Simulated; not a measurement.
**C, first-principles data**

C:
```cif
data_C4
_chemical_formula_sum 'C4'
_space_group_name_H-M_alt 'P63/mmc'
_space_group_IT_number 194
_space_group_name_Hall '-P 6c 2c'
_cell_length_a 2.44481
_cell_length_b 2.44481
_cell_length_c 6.67105
_cell_angle_alpha 90.000
_cell_angle_beta 90.000
_cell_angle_gamma 120.000
loop_
_atom_site_label
_atom_site_type_symbol
_atom_site_symmetry_multiplicity
_atom_site_Wyckoff_symbol
_atom_site_fract_x
_atom_site_fract_y
_atom_site_fract_z
_atom_site_occupancy
C1 C 2 b 0.00000 0.00000 0.25000 1
C2 C 2 c 0.33333 0.66667 0.25000 1
```

Space group P6_3/mmc (No. 194), graphite; conventional cell a = 2.4448 Å, b = 2.4448 Å, c = 6.6711 Å, α = 90.00°, β = 90.00°, γ = 120.00°.

Method: plane-wave PAW LDA. Structure relaxed to zero pressure with the same functional. Other levels are named where they apply.

### Cell and energy

```yaml
volume_per_atom: 8.63 Å³
density: 2.31 g/cm³
```

### Electronic structure

```yaml
electronic_character: no gap, with almost no states at the Fermi level (zero-gap or semimetallic)
Density of states at the Fermi level: 0.00 states/eV per atom (mean over ±0.08 eV)
```

Measured values beside these (the calculation is for a static lattice, so differences also hold thermal and zero-point effects unless the basis says static lattice):

| quantity | measured | LDA | basis and source |
|---|---|---|---|
| c (Å) | 6.670 | 6.671 | 0 K or low temperature; as given in Kristian Berland, Øyvind Borck, Per Hyldgaard, Computer Physics Communications (2010), arXiv:1007.3305 |

Symmetry was held in the LDA relaxation. A crystal of weakly bound layers computed without a dispersion correction: the cell and the soft elastic constants depend strongly on that.

Potentials: the later of the program's two PAW sets.
